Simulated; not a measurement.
**AlBH2 (singlet): correlated methods under varied settings at distance B1–H3 = 1.107 Å**

What do other methods and options give for AlBH2 (singlet) at this geometry, and how long do they take?

The runs use an electronic-structure code, Gaussian basis; the settings change from run to run.

12 further runs of the same task are left out: 7 that didn't finish, 5 set aside as unsound or not needed.

### Step 1. What is computed

The geometry derives from a PBE0/def2-TZVP stationary point (not a proven minimum). One bond is set to the value named and the two fragments are kept rigid.

4 atoms, charge 0, spin multiplicity 1.

Atoms are counted from 1 here; the program's logs count them from 0.

Bond lengths: B1–Al2 2.240 Å, B1–H3 1.107 Å, B1–H4 1.206 Å. Angles: Al2–B1–H3 123.6°, Al2–B1–H4 123.6°, H3–B1–H4 112.9°.

### Step 2. CCSDT on RHF/STO-3G

File in.yaml:

```yaml
crystal:
  periodic: [false, false, false]
  atoms:
    - {symbol: B, position_ang: [0.000000, 0.002088, 1.486171]}
    - {symbol: Al, position_ang: [0.000000, 0.002088, -0.754280]}
    - {symbol: H, position_ang: [0.000000, 0.924585, 2.098093]}
    - {symbol: H, position_ang: [0.000000, -1.002892, 2.152807]}
basis:
  gaussian: {orbitals: STO-3G}
magnetization: {spin_polarized: false}
correlation: {method: ccsdt, electrons: outside_noble_gas}
accuracy: high
scf: {omitted_lower_state_checks: [cluster_reference]}
output: {forces: true}
```

On the command line:

```console
$ dft run in.yaml --threads 1 --pin off --events-out ev --progress --plain --max-ram 2393MiB
```

Standard output, cut to the lines that bear on the results:

```text
Functional definition: HF
  name "HF"
  cite "Fock, Z. Phys. 61, 126 (1930) doi:10.1007/BF01340294"
  parent pbe
[...]
260 factors; integrals over basis functions are off by at most 5.5e-9 eV
[...]
mean field -7195.20474249 eV, -264.4188972017 hartree, gradient 2.7e-8 eV, S^2 0.000000; 1 other end points of the search recorded, 0 dependent functions left out; unrestricted orbitals would lower it
6 core orbitals not correlated: weight in the atoms' cores, before any rotation towards them, 1.000 or more for the frozen orbitals, at most 0.000 for the correlated occupied ones
reference -7195.20474249 eV, -264.4188972017 hartree; 4, 4 occupied and 6, 6 virtual orbitals, 260 factors
second order -1.45932694 eV of doubles, -0.00000000 eV of singles
cycle   1  -1.92580709 eV  change   -4.7e-1 eV  update   6.8e-2
[...]
cycle  26  -2.23903662 eV  change   6.3e-10 eV  update  6.6e-10
[...]
Total energy: -7197.44377912 eV, -264.5011802800 hartree
Atom 0 at     0.000000     0.002088     1.486171 Å, force    -0.000000    -2.792552    -2.817966 eV/Å
Atom 1 at     0.000000     0.002088    -0.754280 Å, force     0.000000    -0.018026     1.117311 eV/Å
Atom 2 at     0.000000     0.924585     2.098093 Å, force     0.000000     2.450027     1.810186 eV/Å
Atom 3 at     0.000000    -1.002892     2.152807 Å, force     0.000000     0.360551    -0.109531 eV/Å
Dipole moment:     0.000000     0.014400    -0.479940 e Å
Checks for a lower state left out: cluster_reference
```

It took 0.36 s on 1 thread of Arm Neoverse V1, shared host.

From the report: correlation -2.2390 eV; T1 0.008; largest double amplitude 0.09.

### Step 3. BCCD(T) on RHF/def2-SVPD

in.yaml: that of step 2 with these lines changed.

```diff
@@ -8,7 +8,4 @@
 basis:
-  gaussian: {orbitals: STO-3G}
+  gaussian: {orbitals: def2-SVPD}
 magnetization: {spin_polarized: false}
-correlation: {method: ccsdt, electrons: outside_noble_gas}
-accuracy: high
-scf: {omitted_lower_state_checks: [cluster_reference]}
-output: {forces: true}
+correlation: {method: bccd_t, electrons: outside_noble_gas}
```

Launched as before.

Standard output, cut to the lines that bear on the results:

```text
Functional definition: HF
  name "HF"
  cite "Fock, Z. Phys. 61, 126 (1930) doi:10.1007/BF01340294"
  parent pbe
[...]
570 factors; integrals over basis functions are off by at most 1.0e-3 eV
[...]
mean field -7281.10017956 eV, -267.5754962920 hartree, gradient 1.2e-6 eV, S^2 0.000000; 1 other end points of the search recorded, 0 dependent functions left out; unrestricted orbitals would lower it
6 core orbitals not correlated: weight in the atoms' cores, before any rotation towards them, 1.000 or more for the frozen orbitals, at most 0.000 for the correlated occupied ones
reference -7281.10017956 eV, -267.5754962920 hartree; 4, 4 occupied and 50, 50 virtual orbitals, 570 factors
second order -3.49180056 eV of doubles, -0.00000000 eV of singles
cycle   1  -4.17713165 eV  change   -6.9e-1 eV  update   7.7e-2
[...]
cycle  11  -4.48226515 eV  change    5.8e-6 eV  update   1.0e-5
perturbative correction -0.11279898 eV, -0.0041452860 hartree
Total energy: -7285.69524369 eV, -267.7443617839 hartree
```

It took 0.99 s on 1 thread of Arm Neoverse V1, shared host.

From the report: correlation -4.5951 eV; largest double amplitude 0.09.

### Step 4. CCSD(T) on RHF/cc-pVDZ

in.yaml: that of step 3 with these lines changed.

```diff
@@ -8,4 +8,7 @@
 basis:
-  gaussian: {orbitals: def2-SVPD}
+  gaussian: {orbitals: cc-pVDZ, fitting: {mean_field: def2-universal-jkfit}, point_charges: [{charge: -1.00, position_ang: [4.113, 0.472, -0.151]}]}
 magnetization: {spin_polarized: false}
-correlation: {method: bccd_t, electrons: outside_noble_gas}
+hamiltonian: {pseudopotentials: {relativity: none}}
+correlation: {method: ccsd_t, electrons: all}
+scf: {lower_state_search: full}
+output: {forces: true}
```

The command is unchanged.

Standard output, cut to the lines that bear on the results:

```text
Functional definition: HF
  name "HF"
  cite "Fock, Z. Phys. 61, 126 (1930) doi:10.1007/BF01340294"
  parent pbe
[...]
239 factors; integrals over basis functions are off by at most 2.7e-1 eV
[...]
mean field -7284.23171286 eV, -267.6905780180 hartree, gradient 2.2e-6 eV, S^2 0.000000; 1 other end points of the search recorded, 0 dependent functions left out; unrestricted orbitals would lower it
[...]
reference -7284.23171286 eV, -267.6905780180 hartree; 10, 10 occupied and 32, 32 virtual orbitals, 239 factors
second order -3.54710837 eV of doubles, -0.00000000 eV of singles
cycle   1  -4.23915569 eV  change   -6.9e-1 eV  update   7.6e-2
[...]
cycle  15  -4.55019089 eV  change   -2.5e-7 eV  update   8.8e-7
perturbative correction -0.10060567 eV, -0.0036971903 hartree
[...]
Total energy: -7288.88250942 eV, -267.8614916391 hartree
Atom 0 at     0.000000     0.002088     1.486171 Å, force     0.241355    -2.450461    -2.011068 eV/Å
Atom 1 at     0.000000     0.002088    -0.754280 Å, force     0.156253     0.001301    -0.056001 eV/Å
Atom 2 at     0.000000     0.924585     2.098093 Å, force    -0.071915     2.873854     1.879608 eV/Å
Atom 3 at     0.000000    -1.002892     2.152807 Å, force    -0.057830    -0.392090     0.186027 eV/Å
Dipole moment:     0.325901     0.065832     0.065076 e Å
```

Run time: 1.7 s. Hardware: 1 thread of Arm Neoverse V1, shared host.

From the report: correlation -4.6508 eV; T1 0.008; largest double amplitude 0.09.

### Step 5. BCCD on RHF/6-31G

File in.yaml:

```yaml
crystal:
  periodic: [false, false, false]
  atoms:
    - {symbol: B, position_ang: [0.000000, 0.002088, 1.486171]}
    - {symbol: Al, position_ang: [0.000000, 0.002088, -0.754280]}
    - {symbol: H, position_ang: [0.000000, 0.924585, 2.098093]}
    - {symbol: H, position_ang: [0.000000, -1.002892, 2.152807]}
basis:
  gaussian: {orbitals: 6-31G}
magnetization: {spin_polarized: false}
correlation: {method: bccd, electrons: outside_noble_gas}
scf: {omitted_lower_state_checks: [cluster_reference]}
```

Launched as before.

Standard output, cut to the lines that bear on the results:

```text
Functional definition: HF
  name "HF"
  cite "Fock, Z. Phys. 61, 126 (1930) doi:10.1007/BF01340294"
  parent pbe
[...]
328 factors; integrals over basis functions are off by at most 2.6e-4 eV
[...]
mean field -7282.94336853 eV, -267.6432322371 hartree, gradient 1.7e-6 eV, S^2 0.000000; 2 other end points of the search recorded, 0 dependent functions left out; unrestricted orbitals would lower it
6 core orbitals not correlated: weight in the atoms' cores, before any rotation towards them, 1.000 or more for the frozen orbitals, at most 0.000 for the correlated occupied ones
reference -7282.94336853 eV, -267.6432322371 hartree; 4, 4 occupied and 16, 16 virtual orbitals, 328 factors
second order -2.03548575 eV of doubles, -0.00000000 eV of singles
cycle   1  -2.53581642 eV  change   -5.0e-1 eV  update   7.3e-2
[...]
cycle  11  -2.80130792 eV  change    2.7e-6 eV  update   4.4e-6
Total energy: -7285.74467645 eV, -267.7461784045 hartree
Checks for a lower state left out: cluster_reference
```

It took 0.27 s on 1 thread of Arm Neoverse V1, shared host.

From the report: correlation -2.8013 eV; largest double amplitude 0.10.

### Step 6. CCSD/def2-SVPD

in.yaml: that of step 5 with these lines changed.

```diff
@@ -8,5 +8,6 @@
 basis:
-  gaussian: {orbitals: 6-31G}
+  gaussian: {orbitals: def2-SVPD}
 magnetization: {spin_polarized: false}
-correlation: {method: bccd, electrons: outside_noble_gas}
-scf: {omitted_lower_state_checks: [cluster_reference]}
+hamiltonian: {xc: {name: B3LYP}}
+correlation: {method: ccsd, electrons: outside_noble_gas}
+scf: {lower_state_search: full}
```

Same command.

Standard output, cut to the lines that bear on the results:

```text
Functional definition: B3LYP
  name "B3LYP"
  cite "Stephens, Devlin, Chabalowski & Frisch, J. Phys. Chem. 98, 11623 (1994) doi:10.1021/j100096a001"
  cite "Becke, Phys. Rev. A 38, 3098 (1988) doi:10.1103/PhysRevA.38.3098"
  cite "Lee, Yang & Parr, Phys. Rev. B 37, 785 (1988) doi:10.1103/PhysRevB.37.785"
  cite "Vosko, Wilk & Nusair, Can. J. Phys. 58, 1200 (1980) doi:10.1139/p80-159"
[...]
570 factors; integrals over basis functions are off by at most 1.0e-3 eV
[...]
mean field -7300.92785225 eV, -268.3041498236 hartree, gradient 6.0e-6 eV, S^2 0.000000; 0 other end points of the search recorded, 0 dependent functions left out; unrestricted orbitals would lower it
6 core orbitals not correlated: weight in the atoms' cores, before any rotation towards them, 1.000 or more for the frozen orbitals, at most 0.000 for the correlated occupied ones
reference -7280.88128858 eV, -267.5674521969 hartree; 4, 4 occupied and 50, 50 virtual orbitals, 570 factors
second order -3.61070836 eV of doubles, -0.11962976 eV of singles
cycle   1  -4.35325989 eV  change   -6.3e-1 eV  update   7.3e-2
[...]
cycle  12  -4.63935082 eV  change    1.6e-6 eV  update   3.8e-6
Total energy: -7285.52063940 eV, -267.7379451947 hartree
```

It took 1.6 s on 1 thread of Arm Neoverse V1, shared host.

From the report: correlation -4.6394 eV; T1 0.014; largest double amplitude 0.09. The orbitals are Kohn-Sham ones, so correlation energy and T1 don't compare with those on Hartree-Fock orbitals.

### Step 7. NEVPT2(6,7)/6-31G*

File in.yaml:

```yaml
crystal:
  periodic: [false, false, false]
  atoms:
    - {symbol: B, position_ang: [0.000000, 0.002088, 1.486171]}
    - {symbol: Al, position_ang: [0.000000, 0.002088, -0.754280]}
    - {symbol: H, position_ang: [0.000000, 0.924585, 2.098093]}
    - {symbol: H, position_ang: [0.000000, -1.002892, 2.152807]}
basis:
  gaussian: {orbitals: "6-31G*"}
correlation: {method: sc_nevpt2, electrons: valence, active_space: {window: {electrons: 6, orbitals: 7}}}
output: {forces: true}
```

Same command.

Standard output, cut to the lines that bear on the results:

```text
Functional definition: HF
  name "HF"
  cite "Fock, Z. Phys. 61, 126 (1930) doi:10.1007/BF01340294"
  parent pbe
[...]
368 factors; integrals over basis functions are off by at most 1.1e-3 eV
[...]
mean field -7283.41249108 eV, -267.6604721731 hartree, gradient 3.2e-6 eV, S^2 0.000000; 2 other end points of the search recorded, 0 dependent functions left out; unrestricted orbitals would lower it
reference -7283.41249108 eV, -267.6604721731 hartree; 10, 10 occupied and 28, 28 virtual orbitals, 368 factors
state -7284.95412193 eV, -267.7171260617 hartree
state -7284.95412193 eV, -267.7171260617 hartree; corrected -7286.66442992 eV, -267.7799787212 hartree
state -7284.89839357 eV, -267.7150780821 hartree
state -7284.89839357 eV, -267.7150780821 hartree; corrected -7286.63169433 eV, -267.7787757102 hartree
state -7284.95412193 eV, -267.7171260617 hartree; corrected -7286.66442992 eV, -267.7799787212 hartree
state -7284.78716134 eV, -267.7109903732 hartree
state -7284.78716134 eV, -267.7109903732 hartree; corrected -7286.72193980 eV, -267.7820921702 hartree
state -7284.78716134 eV, -267.7109903732 hartree; corrected -7286.72193980 eV, -267.7820921702 hartree
the orbitals are reached from a further start. From the first start the search ends at -7284.95398815 eV, -267.7171211453 hartree
[...]
WARN: the results are in doubt because another end's mean lies 0.167 eV lower, and its corrected mean 0.058 eV higher
Total energy: -7286.72193980 eV, -267.7820921702 hartree
Atom 0 at     0.000000     0.002088     1.486171 Å, force     0.000000    -2.473220    -1.458528 eV/Å
Atom 1 at     0.000000     0.002088    -0.754280 Å, force    -0.000000    -0.027304    -0.007940 eV/Å
Atom 2 at     0.000000     0.924585     2.098093 Å, force    -0.000000     2.485634     1.590620 eV/Å
Atom 3 at     0.000000    -1.002892     2.152807 Å, force    -0.000000     0.014890    -0.124153 eV/Å
Dipole moment:    -0.000000     0.021213     0.104888 e Å
In doubt: another end's mean lies 0.167 eV lower, and its corrected mean 0.058 eV higher
```

Wall time 4.5 s (1 thread of Arm Neoverse V1, shared host).

From the report: 625 determinants; active occupations 2.00, 1.96, 1.87, 0.07, 0.06, 0.02, 0.02. The program marks this result as in doubt; its last lines say why.

### Step 8. CCSD(T) on RHF/cc-pVDZ

in.yaml: that of step 7 with these lines changed.

```diff
@@ -8,4 +8,5 @@
 basis:
-  gaussian: {orbitals: "6-31G*"}
-correlation: {method: sc_nevpt2, electrons: valence, active_space: {window: {electrons: 6, orbitals: 7}}}
-output: {forces: true}
+  gaussian: {orbitals: cc-pVDZ}
+magnetization: {spin_polarized: false}
+correlation: {method: ccsd_t, electrons: outside_noble_gas}
+accuracy: high
```

Same command.

Standard output, cut to the lines that bear on the results:

```text
Functional definition: HF
  name "HF"
  cite "Fock, Z. Phys. 61, 126 (1930) doi:10.1007/BF01340294"
  parent pbe
[...]
889 factors; integrals over basis functions are off by at most 3.2e-9 eV
[...]
mean field -7283.83029488 eV, -267.6758261795 hartree, gradient 1.3e-8 eV, S^2 0.000000; 4 other end points of the search recorded, 0 dependent functions left out; unrestricted orbitals would lower it
determinant -7283.83029488 eV, -267.6758261795 hartree, with singles and doubles -7288.24163184 eV, -267.8379398225 hartree
determinant -7280.31482387 eV, -267.5466350026 hartree, with singles and doubles -7285.38166035 eV, -267.7328378087 hartree
6 core orbitals not correlated: weight in the atoms' cores, before any rotation towards them, 1.000 or more for the frozen orbitals, at most 0.000 for the correlated occupied ones
reference -7283.83029488 eV, -267.6758261795 hartree; 4, 4 occupied and 32, 32 virtual orbitals, 889 factors
second order -3.38881899 eV of doubles, -0.00000000 eV of singles
cycle   1  -4.41137877 eV  change   -4.2e-5 eV  update   1.2e-3
[...]
cycle  22  -4.41169842 eV  change  -4.1e-10 eV  update  2.6e-10
perturbative correction -0.09663690 eV, -0.0035513404 hartree
Total energy: -7288.33863020 eV, -267.8415044466 hartree
```

Run time: 1.1 s. Hardware: 1 thread of Arm Neoverse V1, shared host.

From the report: correlation -4.5083 eV; T1 0.012; largest double amplitude 0.09.

### Step 9. CASSCF(4,6)/cc-pVDZ

in.yaml: that of step 8 with these lines changed.

```diff
@@ -9,4 +9,3 @@
   gaussian: {orbitals: cc-pVDZ}
-magnetization: {spin_polarized: false}
-correlation: {method: ccsd_t, electrons: outside_noble_gas}
-accuracy: high
+correlation: {active_space: {window: {electrons: 4, orbitals: 6}}}
+scf: {lower_state_search: full}
```

Same command.

Standard output:

```text
Functional definition: HF
  name "HF"
  cite "Fock, Z. Phys. 61, 126 (1930) doi:10.1007/BF01340294"
  parent pbe
  exchange = exact_x
  correlation = 0
400 factors; integrals over basis functions are off by at most 8.9e-4 eV
mean field evaluation 1: about -7283.0787 eV, gradient 1.1e1 eV
mean field evaluation 2: about -7283.0789 eV, gradient 1.1e1 eV
mean field evaluation 4: about -7283.8238 eV, gradient 8.6e-1 eV
mean field evaluation 8: about -7283.8303 eV, gradient 3.7e-4 eV
mean field evaluation 16: about -7280.3166 eV, gradient 1.3e-2 eV
mean field evaluation 32: about -7280.3148 eV, gradient 2.5e-2 eV
mean field -7283.83028737 eV, -267.6758259032 hartree, gradient 1.1e-6 eV, S^2 0.000000; 4 other end points of the search recorded, 0 dependent functions left out
reference -7283.83028737 eV, -267.6758259032 hartree; 10, 10 occupied and 32, 32 virtual orbitals, 400 factors
state -7285.26901124 eV, -267.7286980306 hartree
Total energy: -7285.26901124 eV, -267.7286980306 hartree
```

Wall time 1.3 s (1 thread of Arm Neoverse V1, shared host).

From the report: 225 determinants; active occupations 1.95, 1.86, 0.07, 0.06, 0.03, 0.02.

### Step 10. CCSDT(Q)/cc-pVDZ

in.yaml: that of step 9 with these lines changed.

```diff
@@ -9,3 +9,5 @@
   gaussian: {orbitals: cc-pVDZ}
-correlation: {active_space: {window: {electrons: 4, orbitals: 6}}}
-scf: {lower_state_search: full}
+magnetization: {spin_polarized: false}
+hamiltonian: {xc: {name: PBE0}}
+correlation: {method: ccsdt_q, electrons: valence}
+scf: {lower_state_search: light}
```

The command is unchanged.

Standard output, cut to the lines that bear on the results:

```text
Functional definition: PBE0
  name "PBE0"
  cite "Adamo & Barone, J. Chem. Phys. 110, 6158 (1999) doi:10.1063/1.478522"
  cite "Perdew, Burke & Ernzerhof, Phys. Rev. Lett. 77, 3865 (1996) doi:10.1103/PhysRevLett.77.3865"
  parent pbe
[...]
774 factors; integrals over basis functions are off by at most 2.2e-7 eV
[...]
mean field -7298.50903900 eV, -268.2152600760 hartree, gradient 2.9e-6 eV, S^2 0.000000; 0 other end points of the search recorded, 0 dependent functions left out; unrestricted orbitals would lower it
6 core orbitals not correlated: weight in the atoms' cores, before any rotation towards them, 1.000 or more for the frozen orbitals, at most 0.000 for the correlated occupied ones
reference -7283.67203197 eV, -267.6700101248 hartree; 4, 4 occupied and 32, 32 virtual orbitals, 774 factors
second order -3.48274167 eV of doubles, -0.08615667 eV of singles
cycle   1  -4.22827704 eV  change   -6.6e-1 eV  update   7.9e-2
[...]
cycle  18  -4.64727170 eV  change    5.1e-7 eV  update   6.6e-7
perturbative correction -0.00537454 eV, -0.0001975105 hartree
Total energy: -7288.32467821 eV, -267.8409917204 hartree
```

Wall time 3.5 s (1 thread of Arm Neoverse V1, shared host).

From the report: correlation -4.6526 eV; T1 0.012; largest double amplitude 0.11. The orbitals are Kohn-Sham ones, so correlation energy and T1 don't compare with those on Hartree-Fock orbitals.

### Step 11. The runs in one table

Where basis and cores are those of an earlier RCCSDT(Q)/cc-pVDZ run (-7288.3673 eV), and the state is the same kind, the miss against it is given. † marks a result that the program doubts.

| level | correlated | functions | energy (eV) | from RCCSDT(Q) (meV) | time |
| --- | --- | --- | --- | --- | --- |
| CCSDT on RHF/STO-3G | outside noble gas | 16 | -7197.4438 |  | 0.36 s |
| BCCD(T) on RHF/def2-SVPD | outside noble gas | 60 | -7285.6952 |  | 0.99 s |
| CCSD(T) on RHF/cc-pVDZ (beside a point charge) | all | 42 | -7288.8825 |  | 1.7 s |
| BCCD on RHF/6-31G | outside noble gas | 26 | -7285.7447 |  | 0.27 s |
| CCSD/def2-SVPD (on B3LYP orbitals) | outside noble gas | 60 | -7285.5206 |  | 1.6 s |
| NEVPT2(6,7)/6-31G* † | valence | 38 | -7286.7219 |  | 4.5 s |
| CCSD(T) on RHF/cc-pVDZ | outside noble gas | 42 | -7288.3386 | 28.7 | 1.1 s |
| CASSCF(4,6)/cc-pVDZ |  | 42 | -7285.2690 | 3098.3 | 1.3 s |
| CCSDT(Q)/cc-pVDZ (on PBE0 orbitals) | valence | 42 | -7288.3247 | 42.6 | 3.5 s |

### Step 12. Results

```
quantity                        value
    runs                            9
quickest    BCCD on RHF/6-31G, 0.27 s
 slowest  NEVPT2(6,7)/6-31G* †, 4.5 s
```

**Reading.** Total energies in different bases, with other cores or another treatment of relativity can't be set against each other. NEVPT2(6,7)/6-31G* † took 17 times as long as BCCD on RHF/6-31G; the jobs differ in more than the method. Among the correlated runs with a miss given, it spans +29 to +43 meV. Hartree-Fock, CASSCF and CASCI lack dynamic correlation by design. Cores frozen from Kohn-Sham orbitals shift the total energy.
